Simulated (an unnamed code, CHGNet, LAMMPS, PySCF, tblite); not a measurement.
## Rock-salt LiCl, cohesive energy

Reference value: 3.59 eV/atom (measured, static lattice: zero-point vibration energy added; as tabulated in Mejia-Rodriguez and Trickey (2018), arXiv:1807.09216).

```json
[
 {"level (code)": "EIM (LAMMPS)", "value (eV/atom)": "3.58", "cell (Å³/atom)": "16.91", "error (eV/atom)": "-0.01"},
 {"level (code)": "GFN2-xTB (tblite)", "value (eV/atom)": "3.94", "cell (Å³/atom)": "16.36", "error (eV/atom)": "+0.35"},
 {"level (code)": "CHGNet 0.3.0 (CHGNet)", "value (eV/atom)": "3.25", "cell (Å³/atom)": "17.03", "error (eV/atom)": "-0.34"},
 {"level (code)": "LDA (unnamed code)", "value (eV/atom)": "3.82", "cell (Å³/atom)": "15.29", "error (eV/atom)": "+0.23"},
 {"level (code)": "PBE (unnamed code)", "value (eV/atom)": "3.37", "cell (Å³/atom)": "17.08", "error (eV/atom)": "-0.22"},
 {"level (code)": "r²SCAN (unnamed code)", "value (eV/atom)": "3.51", "cell (Å³/atom)": "16.70", "error (eV/atom)": "-0.08"},
 {"level (code)": "PBE0 (unnamed code)", "value (eV/atom)": "3.38", "cell (Å³/atom)": "16.68", "error (eV/atom)": "-0.21"},
 {"level (code)": "Hartree–Fock (PySCF)", "value (eV/atom)": "2.76 ± 0.05", "cell (Å³/atom)": "18.07", "error (eV/atom)": "-0.83"},
 {"level (code)": "MP2 (PySCF)", "value (eV/atom)": "3.75 ± 0.1", "cell (Å³/atom)": "15.74", "error (eV/atom)": "+0.16"}
]
```

Leaving aside EIM, GFN2-xTB, CHGNet 0.3.0, which can be fitted to such values or carry a doubt: The best agreement in this table is that of r²SCAN (-0.08 eV/atom). Hartree–Fock (-0.83 eV/atom) lies farthest from it. Of these only r²SCAN lands within 0.1 eV/atom.

A ± on a computed value is a rough bar: the spread of its extrapolation, a floor set from checks against published values, or a statistical error. GFN2-xTB: the free atoms are run in the same model without spin. GFN2-xTB: the method was fitted mainly to molecules. GFN2-xTB: the run uses a supercell at the zone centre in place of a k mesh. CHGNet 0.3.0: free atoms can lie outside what these potentials were trained on. CHGNet 0.3.0: the energies of CHGNet 0.3.0 hold corrections fitted to measured formation enthalpies. Each level is taken at its own relaxed cell. Cutoffs and k meshes differ between the levels. The unnamed code's density-functional and Hartree–Fock values are scalar-relativistic unless marked +SOC, with PAW data made under PBE.

Empirical potentials (EIM) are fitted to chosen data, which need not cover the solid at hand: agreement can be built in, and what lay outside the fit can be far off. Machine-learned potentials (CHGNet 0.3.0) are trained on DFT data, which may include these solids.

Differences are worked out from the printed values.

The unnamed code is a quantum-chemistry and plane-wave program.
